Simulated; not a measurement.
# BSiH₃ (quintet): inputs that go wrong

2 inputs are run for BSiH₃ (quintet) as typed; the log has to tell whether the result can be used and what must change.

Method: the settings change from run to run; program: unnamed code, Gaussian basis.

29 further runs of the same task are left out: 2 for a known fault of the program, 8 that didn't finish, 19 set aside as unsound or not needed.

## 1. What is computed

The geometry is a PBE0/def2-TZVP stationary point (not a proven minimum) of the parent state, kept for this charge and spin.

5 atoms, charge 0, spin multiplicity 5.

Atoms are counted from 1 here; the program's logs count them from 0.

Bond lengths: Si1–B2 1.879 Å, Si1–H3 1.491 Å, Si1–H4 1.482 Å, B2–H5 1.185 Å. Angles: B2–Si1–H3 128.9°, B2–Si1–H4 121.6°, H3–Si1–H4 109.4°, Si1–B2–H5 143.8°.

Coordinates:

```xyz
5

Si    0.0000    0.0288    0.5110
B     0.0000   -0.1295   -1.3616
H     0.0000    1.2632    1.3466
H     0.0000   -1.1633    1.3922
H     0.0000    0.4879   -2.3735
```

## 2. Input 1

in.yaml

```yaml
crystal:
  periodic: [false, false, false]
  atoms:
    - {symbol: Si, position_ang: [0.000000, 0.028764, 0.511008]}
    - {symbol: B, position_ang: [0.000000, -0.129527, -1.361590]}
    - {symbol: H, position_ang: [0.000000, 1.263163, 1.346633]}
    - {symbol: H, position_ang: [0.000000, -1.163262, 1.392206]}
    - {symbol: H, position_ang: [0.000000, 0.487893, -2.373513]}
basis:
  gaussian: {orbitals: "6-31G*"}
magnetization: {spin_polarized: false, initial_magnetization: 4}
correlation: {method: sc_nevpt2, electrons: outside_noble_gas, active_space: {window: {electrons: 6, orbitals: 6}, states: [{multiplicity: 5, irrep: 12, weights: [1]}]}}
```

The run is started by

```
$ dft run in.yaml --threads 1 --pin off --events-out ev --progress --plain --max-ram 2393MiB
```

Log:

```text
Functional definition: HF
  name "HF"
  cite "Fock, Z. Phys. 61, 126 (1930) doi:10.1007/BF01340294"
  parent pbe
  exchange = exact_x
  correlation = 0
the irreps are read with x along [0.000, 1.000, 0.000], y along [0.000, 0.000, 1.000] and z along [1.000, 0.000, 0.000] of the geometry given
723 factors; integrals over basis functions are off by at most 1.8e-7 eV
mean field evaluation 1: about -8570.2315 eV, gradient 1.1e1 eV
mean field evaluation 2: about -8570.2816 eV, gradient 1.2e1 eV
mean field evaluation 4: about -8571.8118 eV, gradient 1.7e0 eV
mean field evaluation 8: about -8571.9061 eV, gradient 6.2e-1 eV
mean field evaluation 16: about -8571.9221 eV, gradient 2.1e-6 eV
mean field evaluation 32: about -8571.8997 eV, gradient 8.3e-1 eV
mean field -8571.92213667 eV, -315.0123282653 hartree, gradient 2.1e-6 eV, S^2 6.000000; 1 other end points of the search recorded, 0 dependent functions left out
reference -8571.92213667 eV, -315.0123282653 hartree; 13, 9 occupied and 27, 31 virtual orbitals, 723 factors
Error: the irrep 12 is not accepted for these orbitals, which take A', A'', or 1 to 2
```

Wall time 0.45 s (1 thread of Arm Neoverse V1, shared host).

Diagnosis: The run stopped with an error. The symmetry label isn't in the molecule's group. Fix: name an irrep that the log lists.

## 3. Input 2

in.yaml

```yaml
crystal:
  periodic: [false, false, false]
  atoms:
    - {symbol: Si, position_ang: [0.000000, 0.028764, 0.511008]}
    - {symbol: B, position_ang: [0.000000, -0.129527, -1.361590]}
    - {symbol: H, position_ang: [0.000000, 1.263163, 1.346633]}
    - {symbol: H, position_ang: [0.000000, -1.163262, 1.392206]}
    - {symbol: H, position_ang: [0.000000, 0.487893, -2.373513]}
basis:
  gaussian: {orbitals: 6-31G}
magnetization: {spin_polarized: false, initial_magnetization: 4}
hamiltonian: {xc: pbe0}
correlation: {method: fic_mrcisd_q, electrons: valence, active_space: {window: {electrons: 6, orbitals: 6}}}
```

The command is unchanged.

Log:

```text
Error: invalid value for `correlation.active_space`: it starts from restricted Hartree–Fock orbitals; set hamiltonian.xc: hf without magnetization.spin_polarized
```

Run time: 0.03 s. Hardware: 1 thread of Arm Neoverse V1, shared host.

What is wrong: The run was refused. An active space is asked on a functional's orbitals. Fix: start from Hartree-Fock.

## 4. Summary

| input | level | ended | cause | time |
| --- | --- | --- | --- | --- |
| 1 | NEVPT2(6,6)/6-31G* | stopped by an error | the symmetry label isn't in the molecule's group | 0.45 s |
| 2 | MRCISD+Q(6,6)/6-31G | refused | an active space is asked on a functional's orbitals | 0.03 s |

1 stopped by an error, 1 refused.
